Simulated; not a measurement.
### Question
SrO (rock salt, Fm-3m) is relaxed with HSE06 in a plane-wave PAW code. What lattice parameters of the conventional cell result?

### Answer
a = 5.154 Å.

### Question
Is it a metal or does it have a gap at this level?

### Answer
A gap of 4.79 eV, indirect.

Measured, for comparison: a (Å) 5.160 [room temperature; 300 K; as given in Juan A. Santana, Jaron T. Krogel, Paul R. C. Kent et al., The Journal of Chemical Physics (2016), arXiv:1608.06321] against 5.154. The calculation is for a static lattice.

The HSE06 relaxation kept the symmetry of its start. The hybrid was solved on a coarse mesh, the path and, where they were found, the r²SCAN edge points; its band edges are the extreme levels among these. Spin–orbit coupling is left out wherever it is not named.

Potentials: the earlier of the program's two PAW sets. The files were generated under PBE; for other functionals the program regenerates the frozen cores, and for LDA and PBEsol the local potential too.
